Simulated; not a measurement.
**C2HFS: trial inputs and their diagnosis**

Aim: try 3 inputs for C2HFS as typed, read how each ends, and find what has to change.

The runs use an electronic-structure code, Gaussian basis; the settings change from run to run.

### Step 1. The molecule

The geometry comes from an earlier relaxation with PBE0-D4 in a triple-zeta def2 set; it is a stationary point.

SMILES `FC=C=S`, 5 atoms, charge 0, spin multiplicity 1.

Atoms are counted from 1 here; the program's logs count them from 0.

Bond lengths: F1–C2 1.340 Å, C2–C3 1.312 Å, C2–H5 1.082 Å, C3–S4 1.549 Å. Angles: F1–C2–C3 121.8°, F1–C2–H5 115.4°, C3–C2–H5 122.8°, C2–C3–S4 178.4°.

### Step 2. Attempt 1

in.yaml reads:

```yaml
crystal:
  periodic: [false, false, false]
  atoms:
    - {symbol: F, position_ang: [0.305991, -0.146510, 3.687561]}
    - {symbol: C, position_ang: [0.825567, 0.437378, 0.844324]}
    - {symbol: C, position_ang: [-0.896791, -0.549409, -1.249831]}
    - {symbol: S, position_ang: [-2.876048, -1.672973, -3.785380]}
    - {symbol: H, position_ang: [2.751282, 1.769375, 0.412026]}
basis:
  gaussian: {orbitals: aug-cc-pVDZ}
total_charge: -1
magnetization: {spin_polarized: true, initial_magnetization: 1}
hamiltonian: {xc: {name: wB97X}}
output: {forces: true}
```

Launch:

```sh
dft run in.yaml --threads 2 --pin off --events-out ev --progress --plain --max-ram 4352MiB
```

Output:

```text
Functional definition: wB97X
  name "wB97X"
  cite "Chai & Head-Gordon, J. Chem. Phys. 128, 084106 (2008) doi:10.1063/1.2834918"
  cite "Becke, J. Chem. Phys. 107, 8554 (1997) doi:10.1063/1.475007"
  parameter omega = 0.3/bohr
  parameter cx = 0.157706
  parameter cx1 = 0.726479
  parameter cx2 = 1.04760
  parameter cx3 = -5.70635
  parameter cx4 = 13.2794
  parameter css1 = -4.33879
  parameter css2 = 18.2308
  parameter css3 = -31.7430
  parameter css4 = 17.2901
  parameter cos1 = 2.37031
  parameter cos2 = -11.3995
  parameter cos3 = 6.58405
  parameter cos4 = -3.78132
  # The coefficients of nought are those of the uniform gas.
  exchange = spin_sum(e_x_unif_sr(omega)*poly(b97_u_x, 1 - cx, cx1, cx2, cx3, cx4)) + cx*exact_x_sr(omega)
      + exact_x_lr(omega)
  correlation = spin_sum(e_c_pw_same_spin*poly(b97_u_same, 1, css1, css2, css3, css4))
      + integral(e_c_pw_opposite_spin*poly(b97_u_opposite, 1, cos1, cos2, cos3, cos4))
1052 factors; integrals over basis functions are off by at most 4.9e-4 eV
414 factors; integrals over basis functions are off by at most 2.6e-5 eV
mean field evaluation 1: about -15596.4375 eV, gradient 3.7e1 eV
mean field evaluation 2: about -15104.4774 eV, gradient 2.0e2 eV
mean field evaluation 4: about -15487.9310 eV, gradient 1.0e2 eV
mean field evaluation 8: about -15620.6689 eV, gradient 4.7e0 eV
mean field evaluation 16: about -15623.9224 eV, gradient 2.9e0 eV
mean field evaluation 32: about -15624.1603 eV, gradient 1.1e-4 eV
mean field evaluation 64: about -15624.1603 eV, gradient 1.5e-8 eV
mean field evaluation 96: about -15623.3962 eV, gradient 4.1e0 eV
mean field evaluation 128: about -15621.1651 eV, gradient 9.4e0 eV
mean field evaluation 160: about -15624.1063 eV, gradient 1.9e0 eV
mean field evaluation 192: about -15624.0914 eV, gradient 8.7e-1 eV
Error: SIGTERM received: run cancelled behind 202 evaluations of the mean field
```

Wall time 91 s (2 threads of AMD EPYC 7B13, shared host).

**Diagnosis.** Time ran out. The geometry is stretched to more than twice its size. The shortest distance is 2.38 Å (C2–H5), against 1.08 Å in the relaxed molecule. It also asks for charge -1 and multiplicity 2, another species or state than the molecule above. Fix: use the relaxed coordinates, and set charge and spin to those of the species named.

### Step 3. Attempt 2

in.yaml reads:

```yaml
crystal:
  periodic: [false, false, false]
  atoms:
    - {symbol: F, position_ang: [0.139087, -0.066596, 1.676164]}
    - {symbol: C, position_ang: [0.375258, 0.198808, 0.383784]}
    - {symbol: C, position_ang: [-0.407632, -0.249732, -0.568105]}
    - {symbol: S, position_ang: [-1.307295, -0.760442, -1.720627]}
    - {symbol: H, position_ang: [1.250583, 0.804261, 0.187285]}
basis:
  gaussian: {orbitals: aug-cc-pVTZ}
total_charge: -1
magnetization: {spin_polarized: true, initial_magnetization: 2}
hamiltonian: {xc: {name: revPBE}, pseudopotentials: {relativity: scalar}}
```

Launched as before.

Output:

```text
Error: a molecule whose nuclei and cores have a total charge of 38 cannot have a net charge of -1 together with 2 unpaired electrons
```

Wall time 0.05 s (2 threads of AMD EPYC 7B13, shared host).

What is wrong: The program refused the input. The number of unpaired electrons doesn't fit the electron count. To mend it, make charge and initial_magnetization agree: an even electron count takes an even number of unpaired electrons.

### Step 4. Attempt 3

in.yaml reads:

```yaml
crystal:
  periodic: [false, false, false]
  atoms:
    - {symbol: F, position_ang: [0.139087, -0.066596, 1.676164]}
    - {symbol: C, position_ang: [0.375258, 0.198808, 0.383784]}
    - {symbol: C, position_ang: [-0.407632, -0.249732, -0.568105]}
    - {symbol: S, position_ang: [-1.307295, -0.760442, -1.720627]}
    - {symbol: H, position_ang: [1.250583, 0.804261, 0.187285]}
basis:
  gaussian: {orbitals: def2-TZVP, fitting: {mean_field: cc-pVTZ-jkfit}}
total_charge: 1
magnetization: {spin_polarized: true, initial_magnetization: 1}
hamiltonian: {xc: {name: HF}}
correlation: {method: mp2, frozen_orbitals: {F: 0}}
output: {forces: true}
```

The command is unchanged.

Output:

```text
Functional definition: HF
  name "HF"
  cite "Fock, Z. Phys. 61, 126 (1930) doi:10.1007/BF01340294"
  parent pbe
  exchange = exact_x
  correlation = 0
Error: "frozen_orbitals" has no count for C
```

Wall time 0.05 s (2 threads of AMD EPYC 7B13, shared host).

Diagnosis: The program refused the input. Frozen orbitals are typed for one element alone, and the program wants a count for each. It also asks for charge 1 and multiplicity 2, another species or state than the molecule above. Fix: leave frozen_orbitals out, or give every element a count that its core really has, and set charge and spin to those of the species named.

### Step 5. How the tries ended

```
attempt               level    ended                                                                                    cause    time
      1   wB97X/aug-cc-pVDZ  timeout                                    the geometry is stretched to more than twice its size    91 s
      2  revPBE/aug-cc-pVTZ  refused                          the number of unpaired electrons doesn't fit the electron count  0.05 s
      3       MP2/def2-TZVP  refused  frozen orbitals are typed for one element alone, and the program wants a count for each  0.05 s
```

1 timeout, 2 refused. A refusal costs next to no computing time.
